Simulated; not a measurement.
2H WS2 was calculated with RPBE (PAW).

Settings: plane-wave cutoff 520 eV, 12×12×4 k mesh (along the axes of the cell as run), Fermi–Dirac smearing 0.01 eV, no spin polarisation, scalar-relativistic PAW data made under PBE.

Cell (relaxed at this level):

Space group P6₃/mmc (No. 194); a = b = 3.211 Å, c = 16.442 Å, α = β = 90.00°, γ = 120.00°

| atom | site | symmetry | x | y | z |
|---|---|---|---|---|---|
| W | 2c | -6m2 | 0.3333 | 0.6667 | 0.2500 |
| S | 4f | 3m. | 0.6667 | 0.3333 | 0.1544 |

**Question.** Predict the band gap, smallest direct gap on the k points sampled and direct gap at Γ.

**Answer.** 
- band gap: 1.63 eV
- smallest direct gap on the k points sampled: 1.74 eV
- direct gap at Γ: 2.70 eV

Measured, for comparison: band gap 1.35 eV (room temperature, not corrected to a static lattice, bulk 2H; as tabulated in Bastos et al. (2019), arXiv:1903.08112).

Note: RPBE has no dispersion term and barely binds the layers, so the relaxed c axis is far longer than that of real bulk 2H WS2. The layers are nearly decoupled, which widens the indirect gap, so the difference from the measured bulk gap doesn't show how RPBE does at the real layer spacing.

Spin–orbit coupling is not included.

The computed numbers hold no vibrational or temperature effects.

The program is a quantum-chemistry and plane-wave code.
